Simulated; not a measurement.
**CH5FN2S: single points with varied inputs**

How do the results and run time of CH5FN2S respond when the settings are drawn wide?

Method: the settings change from run to run; program: unnamed code, Gaussian basis.

## Step 1: The molecule

The geometry comes from an earlier relaxation with PBE0-D4 in a triple-zeta def2 set; it is a stationary point, not always the lowest conformer.

10 atoms, charge 0, spin multiplicity 1.

Atoms are counted from 1 here; the program's logs count them from 0.

Bond lengths: N1–C2 1.407 Å, N1–H6 1.013 Å, N1–H7 1.010 Å, C2–N3 1.407 Å, C2–F4 1.428 Å, C2–S5 1.824 Å, N3–H8 1.013 Å, N3–H9 1.010 Å, S5–H10 1.342 Å. Angles: C2–N1–H6 111.7°, C2–N1–H7 110.7°, H6–N1–H7 109.7°, N1–C2–N3 111.2°, N1–C2–F4 110.5°, N1–C2–S5 111.6°, N3–C2–F4 110.5°, N3–C2–S5 111.6°, F4–C2–S5 101.2°, C2–N3–H8 111.7°, C2–N3–H9 110.7°, H8–N3–H9 109.7°, C2–S5–H10 94.1°.

## Step 2: HSE06/def2-mTZVP

Options: charge +1, multiplicity 2, D3(BJ) dispersion.

Contents of in.yaml:

```yaml
crystal:
  periodic: [false, false, false]
  atoms:
    - {symbol: N, position_ang: [-0.486714, 1.157841, 0.207541]}
    - {symbol: C, position_ang: [-0.028772, -0.085606, -0.264608]}
    - {symbol: N, position_ang: [0.097994, -1.013164, 0.785331]}
    - {symbol: F, position_ang: [-0.905200, -0.590076, -1.273176]}
    - {symbol: S, position_ang: [1.527747, 0.084411, -1.200946]}
    - {symbol: H, position_ang: [-1.354537, 1.066093, 0.722769]}
    - {symbol: H, position_ang: [-0.611279, 1.805584, -0.557594]}
    - {symbol: H, position_ang: [-0.767750, -1.113857, 1.302392]}
    - {symbol: H, position_ang: [0.390860, -1.913191, 0.432203]}
    - {symbol: H, position_ang: [2.220750, 0.550764, -0.150913]}
basis:
  gaussian: {orbitals: def2-mTZVP}
total_charge: 1
magnetization: {spin_polarized: true, initial_magnetization: 1}
hamiltonian: {xc: {name: HSE06}, dispersion: d3bj}
```

Launch:

```console
$ dft run in.yaml --threads 4 --pin off --events-out ev --progress --plain --max-ram 10444MiB
```

Output:

```text
Functional definition: HSE06
  name "HSE06"
  cite "Heyd, Scuseria & Ernzerhof, J. Chem. Phys. 118, 8207 (2003) doi:10.1063/1.1564060"
  cite "Krukau, Vydrov, Izmaylov & Scuseria, J. Chem. Phys. 125, 224106 (2006) doi:10.1063/1.2404663"
  cite "Heyd & Scuseria, J. Chem. Phys. 120, 7274 (2004) doi:10.1063/1.1668634"
  cite "Ernzerhof & Perdew, J. Chem. Phys. 109, 3313 (1998) doi:10.1063/1.476928"
  cite "Perdew, Burke & Ernzerhof, Phys. Rev. Lett. 77, 3865 (1996) doi:10.1103/PhysRevLett.77.3865"
  parent pbe
  parameter a = 0.25
  parameter omega = 0.11/bohr
  # The whole range is PBE's own exchange, as in plane waves. The composition of these papers is wPBEh.
  exchange = pbe_x - a*pbe_x_sr(omega) + a*exact_x_sr(omega)
  correlation = pbe_c
1052 factors; their error is unknown
110 factors; integrals over basis functions are off by at most 3.8e-7 eV
mean field evaluation 1: about -17613.9841 eV, gradient 6.9e1 eV
mean field evaluation 2: about -17513.3274 eV, gradient 1.4e2 eV
mean field evaluation 4: about -17630.3304 eV, gradient 1.8e1 eV
mean field evaluation 8: about -17632.1932 eV, gradient 1.5e-1 eV
mean field evaluation 16: about -17632.2546 eV, gradient 1.7e-3 eV
mean field evaluation 32: about -17631.9601 eV, gradient 1.1e0 eV
mean field -17632.25463220 eV, -647.9734061617 hartree, gradient 2.3e-5 eV, S^2 0.755344; 5 other end points of the search recorded, 0 dependent functions left out
reference -17632.25466482 eV, -647.9734073608 hartree; 25, 24 occupied and 88, 89 virtual orbitals, 1052 factors
Total energy: -17632.38675422 eV, -647.9782615565 hartree
```

Wall time 2.1 s (4 threads of Intel Xeon 6975P-C, shared host).

⟨S²⟩ 0.755.

## Step 3: wB97/cc-pVDZ

This run has multiplicity 3, atoms shaken by 0.08 Å, density fitting with def2-universal-jkfit, high accuracy.

Contents of in.yaml:

```yaml
crystal:
  periodic: [false, false, false]
  atoms:
    - {symbol: N, position_ang: [-0.420908, 1.129411, 0.229829]}
    - {symbol: C, position_ang: [0.087043, -0.166016, -0.264922]}
    - {symbol: N, position_ang: [-0.057519, -0.951821, 0.814574]}
    - {symbol: F, position_ang: [-0.936364, -0.669831, -1.331457]}
    - {symbol: S, position_ang: [1.521074, 0.002552, -1.206536]}
    - {symbol: H, position_ang: [-1.357861, 1.145184, 0.830883]}
    - {symbol: H, position_ang: [-0.533280, 1.703013, -0.560615]}
    - {symbol: H, position_ang: [-0.657923, -1.046784, 1.180914]}
    - {symbol: H, position_ang: [0.425327, -2.011134, 0.438142]}
    - {symbol: H, position_ang: [2.207677, 0.524770, -0.080444]}
basis:
  gaussian: {orbitals: cc-pVDZ, fitting: {mean_field: def2-universal-jkfit}}
magnetization: {spin_polarized: true, initial_magnetization: 2}
hamiltonian: {xc: {name: wB97}}
accuracy: high
```

Launched as before.

Output (excerpt; [...] marks lines left out):

```text
Functional definition: wB97
  name "wB97"
  cite "Chai & Head-Gordon, J. Chem. Phys. 128, 084106 (2008) doi:10.1063/1.2834918"
  cite "Becke, J. Chem. Phys. 107, 8554 (1997) doi:10.1063/1.475007"
[...]
  # The coefficients of nought are those of the uniform gas.
[...]
      + integral(e_c_pw_opposite_spin*poly(b97_u_opposite, 1, cos1, cos2, cos3, cos4))
524 factors; integrals over basis functions are off by at most 3.6e-1 eV
524 factors; integrals over basis functions are off by at most 2.1e-6 eV
[...]
mean field -17638.12818285 eV, -648.1892551671 hartree, gradient 4.4e-8 eV, S^2 2.007503; 0 other end points of the search recorded, 0 dependent functions left out
reference -17638.12818225 eV, -648.1892551449 hartree; 26, 24 occupied and 73, 75 virtual orbitals, 524 factors
Total energy: -17638.12818225 eV, -648.1892551449 hartree
```

Wall time 9 s (4 threads of Intel Xeon 6975P-C, shared host); peak memory 0.73 GiB.

⟨S²⟩ 2.008.

## Step 4: CAM-B3LYP/cc-pVTZ-DK

Set apart from the defaults: multiplicity 3, restricted open-shell orbitals, D3(BJ) dispersion.

Contents of in.yaml:

```yaml
crystal:
  periodic: [false, false, false]
  atoms:
    - {symbol: N, position_ang: [-0.486714, 1.157841, 0.207541]}
    - {symbol: C, position_ang: [-0.028772, -0.085606, -0.264608]}
    - {symbol: N, position_ang: [0.097994, -1.013164, 0.785331]}
    - {symbol: F, position_ang: [-0.905200, -0.590076, -1.273176]}
    - {symbol: S, position_ang: [1.527747, 0.084411, -1.200946]}
    - {symbol: H, position_ang: [-1.354537, 1.066093, 0.722769]}
    - {symbol: H, position_ang: [-0.611279, 1.805584, -0.557594]}
    - {symbol: H, position_ang: [-0.767750, -1.113857, 1.302392]}
    - {symbol: H, position_ang: [0.390860, -1.913191, 0.432203]}
    - {symbol: H, position_ang: [2.220750, 0.550764, -0.150913]}
basis:
  gaussian: {orbitals: cc-pVTZ-DK}
magnetization: {spin_polarized: false, initial_magnetization: 2}
hamiltonian: {xc: {name: CAM-B3LYP}, dispersion: d3bj}
output: {forces: true}
```

The command is unchanged.

Output (excerpt; [...] marks lines left out):

```text
Functional definition: CAM-B3LYP
  name "CAM-B3LYP"
  cite "Yanai, Tew & Handy, Chem. Phys. Lett. 393, 51 (2004) doi:10.1016/j.cplett.2004.06.011"
  cite "Iikura, Tsuneda, Yanai & Hirao, J. Chem. Phys. 115, 3540 (2001) doi:10.1063/1.1383587"
  cite "Becke, Phys. Rev. A 38, 3098 (1988) doi:10.1103/PhysRevA.38.3098"
  cite "Lee, Yang & Parr, Phys. Rev. B 37, 785 (1988) doi:10.1103/PhysRevB.37.785"
  cite "Vosko, Wilk & Nusair, Can. J. Phys. 58, 1200 (1980) doi:10.1139/p80-159"
[...]
  # Exact exchange under (alpha + beta erf(omega r))/r, Becke's under what is left of 1/r.
[...]
1253 factors; their error is unknown
288 factors; integrals over basis functions are off by at most 1.1e-5 eV
[...]
mean field -17680.52122618 eV, -649.7471707743 hartree, gradient 6.4e-5 eV, S^2 2.000000; 3 other end points of the search recorded, 0 dependent functions left out
[...]
Relativity: scalar
Atom 0 at    -0.486714     1.157841     0.207541 Å, force     0.191379    -0.125571    -0.171360 eV/Å
Atom 1 at    -0.028772    -0.085606    -0.264608 Å, force    -2.944645    -0.083362     2.667283 eV/Å
Atom 2 at     0.097994    -1.013164     0.785331 Å, force     0.129409     0.104888    -0.232574 eV/Å
Atom 3 at    -0.905200    -0.590076    -1.273176 Å, force     0.352715     0.128460     0.125236 eV/Å
Atom 4 at     1.527747     0.084411    -1.200946 Å, force     2.483861    -0.627276    -4.868419 eV/Å
Atom 5 at    -1.354537     1.066093     0.722769 Å, force     0.007191     0.152601    -0.004229 eV/Å
Atom 6 at    -0.611279     1.805584    -0.557594 Å, force    -0.136935     0.067329     0.005096 eV/Å
Atom 7 at    -0.767750    -1.113857     1.302392 Å, force     0.078746    -0.112891     0.066368 eV/Å
Atom 8 at     0.390860    -1.913191     0.432203 Å, force    -0.088421    -0.112843     0.052901 eV/Å
Atom 9 at     2.220750     0.550764    -0.150913 Å, force    -0.073299     0.608664     2.359698 eV/Å
Dipole moment:    -0.261723    -0.007835     0.235473 e Å
```

Wall time 7.5 s (4 threads of Intel Xeon 6975P-C, shared host); peak memory 0.97 GiB.

Largest force 5.501 eV/Å, dipole 1.69 D.

## Step 5: B97M-V/aug-cc-pVTZ

Set apart from the defaults: unrestricted orbitals, coordinates scaled by 1.25, density fitting with def2-universal-jkfit, finite nuclei.

Contents of in.yaml:

```yaml
crystal:
  periodic: [false, false, false]
  atoms:
    - {symbol: N, position_ang: [-0.608392, 1.447301, 0.259426]}
    - {symbol: C, position_ang: [-0.035966, -0.107007, -0.330759]}
    - {symbol: N, position_ang: [0.122493, -1.266455, 0.981664]}
    - {symbol: F, position_ang: [-1.131500, -0.737595, -1.591470]}
    - {symbol: S, position_ang: [1.909684, 0.105513, -1.501182]}
    - {symbol: H, position_ang: [-1.693171, 1.332616, 0.903461]}
    - {symbol: H, position_ang: [-0.764099, 2.256980, -0.696993]}
    - {symbol: H, position_ang: [-0.959688, -1.392321, 1.627990]}
    - {symbol: H, position_ang: [0.488575, -2.391489, 0.540254]}
    - {symbol: H, position_ang: [2.775937, 0.688455, -0.188642]}
basis:
  gaussian: {orbitals: aug-cc-pVTZ, fitting: {mean_field: def2-universal-jkfit}, nuclear_model: gaussian}
magnetization: {spin_polarized: true, initial_magnetization: 0}
hamiltonian: {xc: {name: B97M-V}}
```

Same command.

Output (excerpt; [...] marks lines left out):

```text
Functional definition: B97M-V
  name "B97M-V"
  cite "Mardirossian & Head-Gordon, J. Chem. Phys. 142, 074111 (2015) doi:10.1063/1.4907719"
  cite "Becke, J. Chem. Phys. 107, 8554 (1997) doi:10.1063/1.475007"
  cite "Vydrov & Van Voorhis, J. Chem. Phys. 133, 244103 (2010) doi:10.1063/1.3521275"
  # Of w^i u^j: cxij and so on, Table III.
[...]
  gx(w, u) = cx00 + cx01*u + cx02*u^2 + (cx10 + cx11*u)*w
  gss(w, u) = css00 + css02*u^2 + css10*w + (css32*w^3 + css42*w^4)*u^2
  gos(w, u) = cos00 + cos01*u + cos03*u^3 + cos10*w + cos32*w^3*u^2
[...]
      + integral(e_c_pw_mod_opposite_spin*gos(b97_w_opposite, b97_u_opposite)) + vv10(b, c)
524 factors; integrals over basis functions are off by at most 1.3e0 eV
[...]
mean field -17640.28646168 eV, -648.2685704510 hartree, gradient 3.6e-5 eV, S^2 0.000000; 0 other end points of the search recorded, 0 dependent functions left out
reference -17640.28656289 eV, -648.2685741703 hartree; 25, 25 occupied and 324, 324 virtual orbitals, 524 factors
Total energy: -17640.28656289 eV, -648.2685741703 hartree
```

Wall time 10 s (4 threads of Intel Xeon 6975P-C, shared host); peak memory 0.85 GiB.

⟨S²⟩ 0.000.

(Part 1 of 2 ends here.)
